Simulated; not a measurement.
**HO+ (singlet): one geometry, many settings**

Aim: run HO+ (singlet) at one geometry under a spread of methods and options, and see what each costs and gives.

Computed with an electronic-structure code, Gaussian basis. Level: the settings change from run to run.

11 further runs of the same task are left out: 1 for a mislabelled method, 3 that didn't finish, 7 set aside as unsound or not needed.

### 1 The system

The geometry is a PBE0/def2-TZVP stationary point (not a proven minimum).

2 atoms, charge 1, spin multiplicity 1.

Atoms are counted from 1 here; the program's logs count them from 0.

Bond lengths: O1–H2 1.037 Å.

### 2 CCSDT(Q) on UHF/STO-3G

in.yaml reads:

```yaml
crystal:
  periodic: [false, false, false]
  atoms:
    - {symbol: O, position_ang: [0.000000, 0.000000, 0.000000]}
    - {symbol: H, position_ang: [0.000000, 0.000000, 1.036612]}
basis:
  gaussian: {orbitals: STO-3G}
total_charge: 1
magnetization: {spin_polarized: true, initial_magnetization: 0}
hamiltonian: {pseudopotentials: {relativity: none}}
correlation: {method: ccsdt_q, electrons: all, diis_vectors: 1}
scf: {omitted_lower_state_checks: [cluster_reference]}
```

Run with:

```sh
dft run in.yaml --threads 1 --pin off --events-out ev --progress --plain --max-ram 2176MiB
```

Output, shortened:

```text
Functional definition: HF
  name "HF"
  cite "Fock, Z. Phys. 61, 126 (1930) doi:10.1007/BF01340294"
  parent pbe
[...]
77 factors; integrals over basis functions are off by at most 4.3e-8 eV
[...]
mean field -2013.53029225 eV, -73.9958734205 hartree, gradient 6.9e-6 eV, S^2 1.000000; 8 other end points of the search recorded, 0 dependent functions left out
reference -2013.53029225 eV, -73.9958734205 hartree; 4, 4 occupied and 2, 2 virtual orbitals, 77 factors
second order -0.38617022 eV of doubles, -0.00000000 eV of singles
cycle   1  -0.53788751 eV  change   -1.5e-1 eV  update   4.0e-2
[...]
cycle   2  -1.93540116 eV  change   -8.4e-8 eV  update   3.9e-8
perturbative correction 0.01364385 eV, 0.0005014024 hartree
WARN: the results are in doubt because among natural orbitals full CI differs from the method by +2.749 eV
Total energy: -2015.45204956 eV, -74.0664966987 hartree
In doubt: among natural orbitals full CI differs from the method by +2.749 eV
Checks for a lower state left out: cluster_reference
```

Run time: 1.4 s. Hardware: 1 thread of Arm Neoverse V1, shared host.

From the report: ⟨S²⟩ of the determinant 1.000 (pure singlet: 0.00); correlation -1.9218 eV; T1 0.006; largest double amplitude 1.01. The determinant is far from a pure spin state, so its energy mixes those of several spin states (harmless only where they are near-degenerate, as at dissociation). The program marks this result as in doubt; its last lines say why.

### 3 CCSD(T) on RHF/aug-cc-pVDZ

in.yaml reads:

```yaml
crystal:
  periodic: [false, false, false]
  atoms:
    - {symbol: O, position_ang: [0.000000, 0.000000, 0.000000]}
    - {symbol: H, position_ang: [0.000000, 0.000000, 1.036612]}
basis:
  gaussian: {orbitals: aug-cc-pVDZ}
total_charge: 1
magnetization: {spin_polarized: false}
correlation: {method: ccsd_t, electrons: outside_noble_gas}
scf: {lower_state_search: off}
output: {forces: true}
```

Launched as before.

Output, shortened:

```text
Functional definition: HF
  name "HF"
  cite "Fock, Z. Phys. 61, 126 (1930) doi:10.1007/BF01340294"
  parent pbe
[...]
302 factors; integrals over basis functions are off by at most 1.2e-3 eV
[...]
mean field -2036.70176288 eV, -74.8474092599 hartree, gradient 1.0e-6 eV, S^2 0.000000; 0 other end points of the search recorded, 0 dependent functions left out; unrestricted orbitals would lower it
1 core orbitals not correlated: weight in the atoms' cores, before any rotation towards them, 1.000 or more for the frozen orbitals, at most 0.000 for the correlated occupied ones
reference -2036.70176288 eV, -74.8474092599 hartree; 3, 3 occupied and 28, 28 virtual orbitals, 302 factors
second order -3.53931531 eV of doubles, -0.00000000 eV of singles
cycle   1  -4.01904647 eV  change   -4.8e-1 eV  update   5.0e-2
[...]
cycle  14  -4.51674253 eV  change    3.1e-7 eV  update   4.3e-7
perturbative correction -0.25903149 eV, -0.0095192316 hartree
[...]
Total energy: -2041.47753690 eV, -75.0229157180 hartree
Atom 0 at     0.000000     0.000000     0.000000 Å, force    -0.000000     0.000000     0.101176 eV/Å
Atom 1 at     0.000000     0.000000     1.036612 Å, force     0.000000    -0.000000    -0.101176 eV/Å
Dipole moment:     0.000000     0.000000     0.420854 e Å
Checks for a lower state left out: starts, cluster_reference, orbital_swaps, neighbouring_geometries, increment
```

It took 0.39 s on 1 thread of Arm Neoverse V1, shared host.

From the report: correlation -4.7758 eV; T1 0.008; largest double amplitude 0.41.

### 4 CCSDT on RHF/cc-pVTZ-DK

in.yaml reads:

```yaml
crystal:
  periodic: [false, false, false]
  atoms:
    - {symbol: O, position_ang: [0.000000, 0.000000, 0.000000]}
    - {symbol: H, position_ang: [0.000000, 0.000000, 1.036612]}
basis:
  gaussian: {orbitals: cc-pVTZ-DK}
total_charge: 1
magnetization: {spin_polarized: false}
correlation: {method: ccsdt, electrons: outside_noble_gas}
```

Launched as before.

Output, shortened:

```text
Functional definition: HF
  name "HF"
  cite "Fock, Z. Phys. 61, 126 (1930) doi:10.1007/BF01340294"
  parent pbe
[...]
491 factors; integrals over basis functions are off by at most 2.2e-7 eV
[...]
mean field -2038.60991570 eV, -74.9175325826 hartree, gradient 1.1e-6 eV, S^2 0.000000; 2 other end points of the search recorded, 0 dependent functions left out; unrestricted orbitals would lower it
[...]
unrestricted determinant -2041.24836005 eV, -75.0144936240 hartree, S^2 1.0079
1 core orbitals not correlated: weight in the atoms' cores, before any rotation towards them, 1.000 or more for the frozen orbitals, at most 0.000 for the correlated occupied ones
reference -2038.60991570 eV, -74.9175325826 hartree; 3, 3 occupied and 40, 40 virtual orbitals, 491 factors
second order -4.54199308 eV of doubles, -0.00000000 eV of singles
cycle   1  -5.00220212 eV  change   -4.6e-1 eV  update   5.0e-2
[...]
cycle  28  -6.02074615 eV  change   -3.8e-8 eV  update   3.1e-8
WARN: these amplitudes may be one of several solutions (largest doubles amplitude 0.95, level shift 0.00 eV)
Total energy: -2044.63066185 eV, -75.1387909224 hartree
Relativity: scalar
```

Wall time 2.6 s (1 thread of Arm Neoverse V1, shared host).

From the report: correlation -6.0207 eV; T1 0.007; largest double amplitude 0.95. The report flags that the cluster equations may have other roots.

### 5 CCSD(T) on UHF/STO-3G

in.yaml reads:

```yaml
crystal:
  periodic: [false, false, false]
  atoms:
    - {symbol: O, position_ang: [0.000000, 0.000000, 0.000000]}
    - {symbol: H, position_ang: [0.000000, 0.000000, 1.036612]}
basis:
  gaussian: {orbitals: STO-3G}
total_charge: 1
magnetization: {spin_polarized: true, initial_magnetization: 0}
correlation: {method: ccsd_t, electrons: outside_noble_gas}
accuracy: high
output: {forces: true}
```

The command is unchanged.

Output, shortened:

```text
Functional definition: HF
  name "HF"
  cite "Fock, Z. Phys. 61, 126 (1930) doi:10.1007/BF01340294"
  parent pbe
[...]
77 factors; integrals over basis functions are off by at most 3.3e-8 eV
[...]
mean field -2013.53029225 eV, -73.9958734205 hartree, gradient 2.0e-8 eV, S^2 1.000000; 9 other end points of the search recorded, 0 dependent functions left out
determinant -2013.53029225 eV, -73.9958734205 hartree, with singles and doubles -2015.46979914 eV, -74.0671489838 hartree
determinant -2010.94823405 eV, -73.9009845318 hartree, with singles and doubles -2012.28829238 eV, -73.9502307670 hartree
1 core orbitals not correlated: weight in the atoms' cores, before any rotation towards them, 1.000 or more for the frozen orbitals, at most 0.000 for the correlated occupied ones
reference -2013.53029225 eV, -73.9958734205 hartree; 3, 3 occupied and 2, 2 virtual orbitals, 77 factors
second order -0.38546154 eV of doubles, -0.00000000 eV of singles
cycle   1  -1.94049716 eV  change   -9.9e-4 eV  update   2.6e-3
[...]
cycle  19  -1.93428810 eV  change  -4.1e-11 eV  update  3.3e-12
perturbative correction -0.00092228 eV, -0.0000338933 hartree
WARN: the results are in doubt because among natural orbitals full CI differs from the method by +2.763 eV
[...]
Total energy: -2015.46550264 eV, -74.0669910903 hartree
Atom 0 at     0.000000     0.000000     0.000000 Å, force    -0.000000    -0.000000    -3.135062 eV/Å
Atom 1 at     0.000000     0.000000     1.036612 Å, force     0.000000     0.000000     3.135062 eV/Å
Dipole moment:     0.000000     0.000000     0.422495 e Å
In doubt: among natural orbitals full CI differs from the method by +2.763 eV
```

Wall time 0.34 s (1 thread of Arm Neoverse V1, shared host).

From the report: ⟨S²⟩ of the determinant 1.000 (pure singlet: 0.00); correlation -1.9352 eV; T1 0.007; largest double amplitude 1.01. The determinant is far from a pure spin state, so its energy mixes those of several spin states (harmless only where they are near-degenerate, as at dissociation). Mind the lines of doubt at the end of the log.

### 6 CCSD(T) on RHF/def2-mTZVP

in.yaml reads:

```yaml
crystal:
  periodic: [false, false, false]
  atoms:
    - {symbol: O, position_ang: [0.000000, 0.000000, 0.000000]}
    - {symbol: H, position_ang: [0.000000, 0.000000, 1.036612]}
basis:
  gaussian: {orbitals: def2-mTZVP}
total_charge: 1
magnetization: {spin_polarized: false}
correlation: {method: ccsd_t, electrons: outside_noble_gas}
```

Same command.

Output, shortened:

```text
Functional definition: HF
  name "HF"
  cite "Fock, Z. Phys. 61, 126 (1930) doi:10.1007/BF01340294"
  parent pbe
[...]
247 factors; integrals over basis functions are off by at most 1.4e-3 eV
[...]
mean field -2037.12420934 eV, -74.8629338810 hartree, gradient 3.6e-6 eV, S^2 0.000000; 2 other end points of the search recorded, 0 dependent functions left out; unrestricted orbitals would lower it
[...]
unrestricted determinant -2039.73603878 eV, -74.9589168422 hartree, S^2 1.0070
1 core orbitals not correlated: weight in the atoms' cores, before any rotation towards them, 1.000 or more for the frozen orbitals, at most 0.000 for the correlated occupied ones
reference -2037.12420934 eV, -74.8629338810 hartree; 3, 3 occupied and 23, 23 virtual orbitals, 247 factors
second order -3.53556696 eV of doubles, -0.00000000 eV of singles
cycle   1  -3.99158632 eV  change   -4.6e-1 eV  update   4.8e-2
[...]
cycle  13  -4.47897106 eV  change   -1.7e-6 eV  update   8.9e-7
perturbative correction -0.25992140 eV, -0.0095519353 hartree
Total energy: -2041.86310181 eV, -75.0370849669 hartree
```

It took 0.3 s on 1 thread of Arm Neoverse V1, shared host.

From the report: correlation -4.7389 eV; T1 0.007; largest double amplitude 0.41.

### 7 CCSDT(Q) on UHF/pcseg-2

in.yaml reads:

```yaml
crystal:
  periodic: [false, false, false]
  atoms:
    - {symbol: O, position_ang: [0.000000, 0.000000, 0.000000]}
    - {symbol: H, position_ang: [0.000000, 0.000000, 1.036612]}
basis:
  gaussian: {orbitals: pcseg-2}
total_charge: 1
magnetization: {spin_polarized: true, initial_magnetization: 0}
correlation: {method: ccsdt_q, electrons: outside_noble_gas}
output: {forces: true}
```

Launched as before.

Output, shortened:

```text
Functional definition: HF
  name "HF"
  cite "Fock, Z. Phys. 61, 126 (1930) doi:10.1007/BF01340294"
  parent pbe
[...]
504 factors; integrals over basis functions are off by at most 1.9e-7 eV
[...]
mean field -2039.79683805 eV, -74.9611511744 hartree, gradient 1.8e-6 eV, S^2 1.007890; 11 other end points of the search recorded, 0 dependent functions left out
determinant -2039.79683805 eV, -74.9611511744 hartree, with singles and doubles -2044.47073170 eV, -75.1329135978 hartree
determinant -2036.21491477 eV, -74.8295179216 hartree, with singles and doubles -2040.75993524 eV, -74.9965443432 hartree
determinant -2037.16556375 eV, -74.8644536272 hartree, with singles and doubles -2042.45406571 eV, -75.0588024897 hartree
1 core orbitals not correlated: weight in the atoms' cores, before any rotation towards them, 1.000 or more for the frozen orbitals, at most 0.000 for the correlated occupied ones
reference -2039.79683805 eV, -74.9611511744 hartree; 3, 3 occupied and 40, 40 virtual orbitals, 504 factors
second order -3.76629675 eV of doubles, -0.00000000 eV of singles
cycle   1  -4.18678142 eV  change   -4.2e-1 eV  update   4.2e-2
[...]
cycle  26  -5.44165210 eV  change    2.5e-7 eV  update   4.0e-8
perturbative correction -0.04993993 eV, -0.0018352584 hartree
WARN: in the space of 9 natural orbitals, full CI finds another state of this spin 0.511 eV below this run's state, or below the method's energy where it doesn't find this run's state
WARN: the results are in doubt because among natural orbitals full CI differs from the method by +2.767 eV
[...]
Total energy: -2045.28843007 eV, -75.1629634589 hartree
Atom 0 at     0.000000     0.000000     0.000000 Å, force     0.000000     0.000000     0.240584 eV/Å
Atom 1 at     0.000000     0.000000     1.036612 Å, force     0.000000    -0.000000    -0.240584 eV/Å
Dipole moment:     0.000000    -0.000000     0.423561 e Å
In doubt: among natural orbitals full CI differs from the method by +2.767 eV
```

Wall time 73 s (1 thread of Arm Neoverse V1, shared host); peak memory 1.3 GiB.

From the report: ⟨S²⟩ of the determinant 1.008 (pure singlet: 0.00); correlation -5.4916 eV; T1 0.008; largest double amplitude 0.89. The determinant is far from a pure spin state, so its energy mixes those of several spin states (harmless only where they are near-degenerate, as at dissociation). Mind the lines of doubt at the end of the log.

### 8 All runs side by side

Where basis and cores are those of an earlier FCI/aug-cc-pVDZ run (-2041.7140 eV), and the state is the same kind, the miss against it is given. † marks a result that the program doubts.

```
                     level         correlated  functions  energy (eV)  from FCI (meV)    time
  CCSDT(Q) on UHF/STO-3G †                all          6   -2015.4520                   1.4 s
CCSD(T) on RHF/aug-cc-pVDZ  outside noble gas         32   -2041.4775           236.4  0.39 s
 CCSDT on RHF/cc-pVTZ-DK †  outside noble gas         44   -2044.6307                   2.6 s
   CCSD(T) on UHF/STO-3G †  outside noble gas          6   -2015.4655                  0.34 s
 CCSD(T) on RHF/def2-mTZVP  outside noble gas         27   -2041.8631                   0.3 s
 CCSDT(Q) on UHF/pcseg-2 †  outside noble gas         44   -2045.2884                    73 s
```

### 9 Outcome

| quantity | value |
| --- | --- |
| runs | 6 |
| quickest | CCSD(T) on RHF/def2-mTZVP, 0.3 s |
| slowest | CCSDT(Q) on UHF/pcseg-2 †, 73 s |

In words: Total energies in different bases, with other cores or another treatment of relativity can't be set against each other. CCSDT(Q) on UHF/pcseg-2 † took 243 times as long as CCSD(T) on RHF/def2-mTZVP; the jobs differ in more than the method.
